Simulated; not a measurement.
System: chalcopyrite AgGaS2. Method: revPBE (plane waves, PAW).

Settings: plane-wave cutoff 520 eV, 8×8×8 k mesh, Fermi–Dirac smearing 0.01 eV, no spin polarisation, scalar-relativistic PAW data made under PBE.

The cell is scaled about its equilibrium volume:

Shape and atoms are relaxed at each volume.

| V (Å³/atom) | P (GPa) | direct gap at Γ (eV) | c (Å) | a (Å) |
|---|---|---|---|---|
| 21.905 | 2.42 | 1.067 | 10.516 | 5.773 |
| 22.361 | 1.14 | 1.010 | 10.607 | 5.808 |
| 22.818 | 0.00 | 0.956 | 10.690 | 5.844 |
| 23.274 | -1.01 | 0.906 | 10.777 | 5.878 |
| 23.730 | -1.91 | 0.859 | 10.856 | 5.914 |

A straight line through the gaps at Γ against ln V gives a volume deformation potential dE_g(Γ)/d ln V of -2.6 eV: the gap at Γ widens under compression.

Measured, for comparison: band gap 2.73 eV (temperature not stated, no zero-point or thermal correction, direct or pseudo-direct at Γ; as tabulated in Ghosh et al. (2024), arXiv:2401.16805).

Note: the bulk modulus comes from volumes at which shape and atoms were relaxed.

Spin–orbit coupling is not included.
